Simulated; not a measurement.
# Property card for Bi

Bi:
```
Bi
1.0
    2.26234     1.30616     3.88375
   -2.26234     1.30616     3.88375
    0.00000    -2.61232     3.88375
Bi
2
Direct
  0.23664   0.23664   0.23664
  0.76336   0.76336   0.76336
```

Space group R-3m (No. 166), A7 (α-As type); conventional cell a = 4.5247 Å, b = 4.5247 Å, c = 11.6512 Å, α = 90.00°, β = 90.00°, γ = 120.00°.

Method: DFT-PBEsol with PAW potentials. Structure relaxed to zero pressure with the same functional. Other levels are named where they apply.

### Cell and energy

```json
{
 "volume_per_atom": "34.43 Å³",
 "density": "10.08 g/cm³"
}
```

### Electronic structure

```json
{
  "electronic_character": "no gap, with almost no states at the Fermi level (zero-gap or semimetallic)",
  "Density of states at the Fermi level": "0.02 states/eV per atom (mean over ±0.08 eV)"
}
```

Measured values beside these (the calculation is for a static lattice, so differences also hold thermal and zero-point effects unless the basis says static lattice):

```tsv
quantity	measured	PBEsol	basis and source
V (Å³/atom)	35.13	34.43	static lattice; 0 K; as given in K. Lejaeghere, V. Van Speybroeck, G. Van Oost et al., Critical reviews in solid state and materials sciences (2013), arXiv:1204.2733
```

The PBEsol relaxation kept the symmetry of its start. Axis ratios of metals converge slowly with the k-mesh, so a and c are less sure than the volume. Scalar-relativistic: spin–orbit coupling is off unless named, which matters more the heavier the elements.

Potentials: the later of the program's two PAW sets.
